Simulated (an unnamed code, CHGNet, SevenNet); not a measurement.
# Ladder of methods for the formation enthalpy of rock-salt HfC

Reference value: -1.171 ± 0.03 eV/atom (measured, 298 K, copied from a table, unchecked, not corrected to a static lattice; as tabulated in Wang et al. (2021), doi:10.1038/s41598-021-94550-5).

| level (code) | value (eV/atom) | difference (eV/atom) |
|---|---|---|
| CHGNet 0.3.0 (CHGNet) | -0.917 | +0.254 |
| CHGNet-r²SCAN (CHGNet) | -1.127 | +0.044 |
| SevenNet-l3i5 (SevenNet) | -0.940 | +0.231 |
| LDA (unnamed code) | -1.018 | +0.153 |
| PBE (unnamed code) | -0.918 | +0.253 |
| PBEsol (unnamed code) | -0.995 | +0.176 |
| r²SCAN (unnamed code) | -1.086 | +0.085 |
| HSE06 (unnamed code) | -1.029 | +0.142 |
| PBE0 (unnamed code) | -1.028 | +0.143 |

Nearest, and too close to rank with a margin of 0.050 eV/atom (twice that across the reference) picked here for doubts on the reference and the settings, and for temperature and zero-point motion: CHGNet-r²SCAN (+0.044 eV/atom), r²SCAN (+0.085 eV/atom). Farthest off: CHGNet 0.3.0 (+0.254 eV/atom), PBE (+0.253 eV/atom). Within 0.2 eV/atom: CHGNet-r²SCAN, LDA, PBEsol, r²SCAN, HSE06, PBE0. Of the first-principles levels, DFT without exact exchange (LDA, PBEsol, r²SCAN) would do here.

The reference has no zero-point or thermal correction, while the calculations are for a static lattice, so the differences are not the levels' errors alone.  Density-functional levels without +SOC have no spin–orbit coupling, which shifts binding energies of heavy elements. CHGNet 0.3.0: the energies of CHGNet 0.3.0 hold corrections fitted to measured formation enthalpies for some classes of compounds, but carbides such as HfC get none. HSE06 and PBE0: hybrids on metals are sensitive to the k mesh and can open a false gap. Each level is taken at its own relaxed cell. The unnamed code's density-functional and Hartree–Fock values are scalar-relativistic unless marked +SOC, with PAW data made under PBE.

Machine-learned potentials (CHGNet 0.3.0, CHGNet-r²SCAN, SevenNet-l3i5) are trained on DFT data, which may include these solids.

Differences are worked out from the printed values.

The unnamed code is an electronic-structure program.
